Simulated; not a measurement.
Rock-salt BaO, relaxed (plane waves) with several semilocal functionals. Each gives its own volume and its own bulk modulus:

| level | V0 (Å³/atom) | bulk modulus (GPa) | ln V0 | ln B0 |
|---|---|---|---|---|
| LDA | 20.058 | 85.87 | 2.9986 | 4.4528 |
| PBEsol | 20.684 | 77.79 | 3.0294 | 4.3540 |
| rVV10 | 21.648 | 74.04 | 3.0749 | 4.3046 |
| revPBE | 22.215 | 63.32 | 3.1008 | 4.1482 |
| RPBE | 22.433 | 61.42 | 3.1105 | 4.1177 |
| BLYP | 22.548 | 64.08 | 3.1156 | 4.1601 |

Fit a straight line to ln B0 against ln V0. What does it predict for PBE, whose volume is 21.645 Å³/atom?

With x = ln V0 and y = ln B0: means 3.07163 and 4.25623; Σ(Δx Δy) = -0.03109, Σ(Δx²) = 0.01142, so the slope is -2.72. At x = 3.0748 the line gives y = 4.25623 + (-2.72) × (3.0748 − 3.07163) = 4.2476, or 69.94 GPa. The run with PBE gives 69.11 GPa, -1.2 % from the line. The rows used scatter about it by up to 5.9 %, while the largest value lies 40 % above the smallest. For comparison, PBE's own equation of state has B′ = 4.6, the slope −d ln B/d ln V at a fixed functional; the two needn't agree, since functionals also differ at one volume.

Measured: 74.1 GPa (measured, 300 K, no zero-point or thermal correction; as tabulated in Santana et al. (2016), arXiv:1608.06321).

The program's density-functional and Hartree–Fock values are scalar-relativistic unless marked +SOC, with PAW data made under PBE.

The program is a first-principles code.
